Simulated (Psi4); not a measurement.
**NS (Mononitrogen monosulfide) at UM06-2X/cc-pVTZ**

Aim: the vertical doublet–quartet gap of NS (Mononitrogen monosulfide) at UM06-2X/cc-pVTZ, from 2 runs. 

Program for the calculation: Psi4 1.11.

4 further runs of the same task are left out: 4 that didn't finish.

**Measured values to compare with.**

NIST CCCBDB quotes, for the gas: dipole moment 1.81 D.

The runs below are set against these values where they give the same quantity.

## (1) The structure to begin with

NS: 2 atoms, total charge 0, spin state doublet. As SMILES, `[N]=S`. The shape is that of a PBE0-D4/def2-TZVP optimisation.

Bond lengths: N1–S2 1.486 Å.

## (2) Energy and forces at UM06-2X/cc-pVTZ

File job.in:

```
memory 2200 mb

molecule {
  0 2
  N      0.000000     0.000000    -0.011220
  S      0.000000     0.000000     1.474400
  symmetry c1
}

set basis cc-pVTZ
set reference uks
set puream true
set e_convergence 1e-09
set d_convergence 1e-08
set scf_type pk
set dft_radial_points 99
set dft_spherical_points 590
set maxiter 100

e_tot, wfn = gradient("m06-2x", return_wfn=True)
oeprop(wfn, "LOWDIN_CHARGES", "MULLIKEN_CHARGES", "DIPOLE", title="M06-2X")
print_variables()
```

Run with:

```sh
$ psi4 job.in job.out -n 1
```

job.out:

```text
[...]
  Running in c1 symmetry.
[...]
  Nuclear repulsion =   39.894352253631489
[...]
  Multiplicity = 2
[...]
  Nalpha       = 12
  Nbeta        = 11
[...]
    Number of basis functions: 64
[...]
   @UKS iter   1:  -452.72941745857759   -2.69494e-01   8.11263e-03 DIIS/ADIIS
[...]
   @UKS iter  13:  -452.85911658079067   -3.80851e-12   5.63287e-09 DIIS
[...]
   @S^2 Observed:                7.585022133E-01
[...]
  @UKS Final Energy:  -452.85911658079067
   => Energetics <=
    Nuclear Repulsion Energy =             39.8943522536314887
    One-Electron Energy =                -702.7012096465864488
    Two-Electron Energy =                 225.3782743483207298
    DFT Exchange-Correlation Energy =     -15.4305335361564993
    Empirical Dispersion Energy =           0.0000000000000000
    VV10 Nonlocal Energy =                  0.0000000000000000
    Total Energy =                       -452.8591165807907259
[...]
  -Total Gradient:
     Atom            X                  Y                   Z
    ------   -----------------  -----------------  -----------------
       1        0.000000000000     0.000000000000     0.003113448115
       2        0.000000000000    -0.000000000000    -0.003107273609
[...]
 Multipole Moments:
 ------------------------------------------------------------------------------------
     Multipole            Electronic (a.u.)      Nuclear  (a.u.)        Total (a.u.)
 ------------------------------------------------------------------------------------
 L = 1.  Multiply by 2.5417464519 to convert [e a0] to [Debye]
 Dipole X            :         -0.0000000            0.0000000           -0.0000000
 Dipole Y            :          0.0000000            0.0000000            0.0000000
 Dipole Z            :          0.7345306            0.0149414            0.7494720
 Magnitude           :                                                    0.7494720
[...]
  Mulliken Charges: (a.u.)
   Center  Symbol    Alpha    Beta     Spin     Total
       1     N     3.93409  3.28670  0.64739 -0.22080
       2     S     8.06591  7.71330  0.35261  0.22080
   Total alpha = 12.00000, Total beta = 11.00000, Total charge =  0.00000
  Lowdin Charges: (a.u.)
   Center  Symbol    Alpha    Beta     Spin     Total
       1     N     3.91036  3.32715  0.58321 -0.23750
       2     S     8.08964  7.67285  0.41679  0.23750
  Total alpha = 12.00000, Total beta = 11.00000, Total charge =  0.00000
[...]
```

It took 36 s on 1 thread of Intel Xeon at 2.50GHz (Skylake/Cascade Lake), shared host; peak memory 0.93 GiB.

## (3) The quartet

File job.in:

```
memory 2200 MB

molecule {
  0 4
  N
  S 1 1.48562
  symmetry c1
  no_reorient
  no_com
}

set reference uks
set puream true
set e_convergence 1e-09
set d_convergence 1e-08
set scf_type pk
set dft_radial_points 99
set dft_spherical_points 590
set maxiter 100

energy_value = gradient('m06-2x/cc-pVTZ')
```

Run with:

```sh
$ psi4 -n 1 job.in job.out
```

job.out:

```text
[...]
  Running in c1 symmetry.
[...]
  Nuclear repulsion =   39.894352253631489
[...]
  Multiplicity = 4
[...]
  Nalpha       = 13
  Nbeta        = 10
[...]
    Number of basis functions: 64
[...]
   @UKS iter   1:  -452.63551641821721   -1.75593e-01   6.26963e-03 ADIIS/DIIS
[...]
   @UKS iter  12:  -452.72562894149377   -1.41540e-11   8.59846e-09 DIIS
[...]
   @S^2 Observed:                3.767298412E+00
[...]
    Orbital Energies [Eh]
    ---------------------
    Alpha Occupied:
       1A    -90.000903     2A    -14.847390     3A     -8.331303
       4A     -6.255533     5A     -6.251018     6A     -6.251018
       7A     -1.085538     8A     -0.736420     9A     -0.532928
      10A     -0.511376    11A     -0.511376    12A     -0.287188
      13A     -0.287188
    Alpha Virtual:
      14A      0.092204    15A      0.312929    16A      0.312929
      17A      0.331802    18A      0.357709    19A      0.371958
      20A      0.371962    21A      0.444025    22A      0.466540
      23A      0.466540    24A      0.532996    25A      0.532996
[...]
  @UKS Final Energy:  -452.72562894149377
   => Energetics <=
    Nuclear Repulsion Energy =             39.8943522536314887
    One-Electron Energy =                -702.5395681743425484
    Two-Electron Energy =                 225.3543710646503655
    DFT Exchange-Correlation Energy =     -15.4347840854331544
    Empirical Dispersion Energy =           0.0000000000000000
    VV10 Nonlocal Energy =                  0.0000000000000000
    Total Energy =                       -452.7256289414938237
[...]
 Multipole Moments:
 ------------------------------------------------------------------------------------
     Multipole            Electronic (a.u.)      Nuclear  (a.u.)        Total (a.u.)
 ------------------------------------------------------------------------------------
 L = 1.  Multiply by 2.5417464519 to convert [e a0] to [Debye]
 Dipole X            :         -0.0000000            0.0000000           -0.0000000
 Dipole Y            :          0.0000000            0.0000000            0.0000000
 Dipole Z            :          0.0726321            0.0149414            0.0875736
 Magnitude           :                                                    0.0875736
[...]
  -Total Gradient:
     Atom            X                  Y                   Z
    ------   -----------------  -----------------  -----------------
       1       -0.000000000000    -0.000000000000     0.090174225913
       2       -0.000000000000    -0.000000000000    -0.090140268348
[...]
```

Run time: 35 s. Hardware: 1 thread of Intel Xeon at 2.50GHz (Skylake/Cascade Lake), shared host; peak memory 0.93 GiB.

## (4) Outcome

Level: UM06-2X/cc-pVTZ.

```
                                        quantity          value
                           doublet: total energy  -452.85912 Eh
                          doublet: dipole moment         1.90 D
     doublet: HOMO energy (highest over α and β)       -7.38 eV
      doublet: LUMO energy (lowest over α and β)       -2.45 eV
                                   doublet: ⟨S²⟩          0.759
               doublet: largest force on an atom     0.160 eV/Å
                           quartet: total energy  -452.72563 Eh
                          quartet: dipole moment         0.22 D
     quartet: HOMO energy (highest over α and β)       -7.81 eV
      quartet: LUMO energy (lowest over α and β)       -5.39 eV
                                   quartet: ⟨S²⟩          3.767
               quartet: largest force on an atom     4.637 eV/Å
vertical energy of the quartet above the doublet       3.632 eV
```

**Reading.** At this shape the quartet lies 3.63 eV (84 kcal/mol) above the doublet. Experiment gives 1.81 D for the dipole moment (NIST CCCBDB), so the computed value is 0.09 D (5 %) too high.
